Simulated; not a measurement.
Rock-salt ScN, treated with r²SCAN0 (PAW).

Settings: plane-wave cutoff 520 eV, 10×10×10 k mesh, Fermi–Dirac smearing 0.01 eV, scalar-relativistic PAW data made under PBE.

The cell has the measured lattice: a = b = c = 4.5010 Å, α = β = γ = 90.00°.

Task: What does this level give for the band gap, smallest direct gap on the k points sampled and direct gap at Γ?

Result: 
- band gap = 1.86 eV (on the SCF k mesh) (indirect)
- smallest direct gap on the k points sampled = 2.98 eV
- direct gap at Γ = 4.73 eV

Measured, for comparison: band gap 0.9 ± 0.1 eV (temperature not stated, not corrected to a static lattice, indirect Γ-X, our sources range from 0.90 to 1.30; as tabulated in Qteish et al. (2006), arXiv:cond-mat/0611435). Computed (rounded) less measured: band gap not scored (sources differ).

Note: cell and atoms aren't relaxed at this level (pressure -2.3 GPa).

Static lattice: no zero-point or thermal effects.

The result took very roughly 80 core-seconds.
